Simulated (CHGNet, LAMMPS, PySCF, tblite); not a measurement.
**How well does each level of theory give the cohesive energy of rock-salt NaF?**

Reference value: 3.97 eV/atom (measured, static lattice: zero-point vibration energy added; as tabulated in Mejia-Rodriguez and Trickey (2018), arXiv:1807.09216).

```tsv
level (code)	value (eV/atom)	cell (Å³/atom)
EIM (LAMMPS)	3.88	12.27
GFN1-xTB (tblite)	4.45	12.86
CHGNet 0.3.0	3.68	12.99
PBE (PySCF)	___	13.03
Hartree–Fock (PySCF)	2.90 ± 0.04	12.25
```

Fill in the missing entries.


- PBE (PySCF), value (eV/atom): 3.82 ± 0.04

Errors against the reference: EIM -0.09 eV/atom, GFN1-xTB +0.48 eV/atom, CHGNet 0.3.0 -0.29 eV/atom, PBE -0.15 eV/atom, Hartree–Fock -1.07 eV/atom.

Leaving aside EIM (such potentials are often fitted to it), GFN1-xTB (doubt noted below), CHGNet 0.3.0 (doubt noted below): Closest of the ranked levels: PBE (-0.15 eV/atom). Farthest off among them: Hartree–Fock (-1.07 eV/atom). Of the ranked levels only PBE lands within 0.5 eV/atom.

A ± on a computed value is a rough bar: the spread of its extrapolation, a floor set from checks against published values, or a statistical error. GFN1-xTB: the free atoms are run in the same model without spin. GFN1-xTB: the method was fitted mainly to molecules. GFN1-xTB: the run uses a supercell at the zone centre in place of a k mesh. CHGNet 0.3.0: free atoms can lie outside what these potentials were trained on. CHGNet 0.3.0: the energies of CHGNet 0.3.0 can hold anion corrections fitted to measured formation enthalpies. Each level is taken at its own relaxed cell.

Empirical potentials (EIM) are fitted to chosen data: where that held the value shown, agreement is built in, and what lay outside the fit can be far off. Machine-learned potentials (CHGNet 0.3.0) are trained on DFT data: a solid inside that data is no test of them.

Differences are worked out from the printed values.
